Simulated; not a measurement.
## Property card for SiC

SiC:
```yaml
crystal:
  lattice:
    - [3.07127, 0.00000, 0.00000]
    - [-1.53563, 2.65979, 0.00000]
    - [0.00000, 0.00000, 5.03641]
  atoms:
    - { symbol: Si, position: [0.33333, 0.66667, 0.49948] }
    - { symbol: Si, position: [0.66667, 0.33333, 0.99948] }
    - { symbol: C, position: [0.33333, 0.66667, 0.87552] }
    - { symbol: C, position: [0.66667, 0.33333, 0.37552] }
```

Space group P6_3mc (No. 186), wurtzite; conventional cell a = 3.071 Å, b = 3.071 Å, c = 5.036 Å, α = 90.00°, β = 90.00°, γ = 120.00°.

Method: DFT-HSE06 with PAW potentials. Geometry: relaxed at this level of theory. Other levels are named where they apply.

**Cell and energy**

```json
{
  "volume_per_atom": "10.29 Å³",
  "density": "3.24 g/cm³"
}
```

**Electronic structure**

```json
{
  "band_gap": "3.17 eV (indirect)",
  "valence_band_maximum": "at Γ",
  "conduction_band_minimum": "at K (2 equivalent valleys)",
  "smallest_direct_gap_on_the_standard_path": "5.07 eV"
}
```

**Mechanics**

```json
{
  "Bulk modulus (Birch–Murnaghan fit)": "233 GPa",
  "Pressure derivative B′": "3.8"
}
```

**Charges**

```json
{
  "bader_charges": "Si +2.86, C -2.86 e"
}
```

Measured values beside these (the calculation is for a static lattice, so differences also hold thermal and zero-point effects unless the basis says static lattice):

```tsv
quantity	measured	HSE06	basis and source
gap (eV)	3.33	3.17	temperature not stated; as given in Daiki Deguchi, Kazunori Sato, Hiori Kino et al., Japanese Journal of Applied Physics (2016), arXiv:1512.06930
a (Å)	3.076	3.071	room temperature; as given in Beate Paulus, Fa-Jian Shi, Hermann Stoll, Journal of Physics Condensed Matter (1997), arXiv:cond-mat/9701136
c (Å)	5.048	5.036	room temperature; as given in Beate Paulus, Fa-Jian Shi, Hermann Stoll, Journal of Physics Condensed Matter (1997), arXiv:cond-mat/9701136
```

The cell was relaxed with HSE06 under the symmetry of its start. The hybrid was solved on a coarse mesh, the path and, where they were found, the r²SCAN edge points; its band edges are the extreme levels among these.

Potentials: the earlier of the program's two PAW sets. The files were generated under PBE; for other functionals the program regenerates the frozen cores, and for LDA and PBEsol the local potential too.
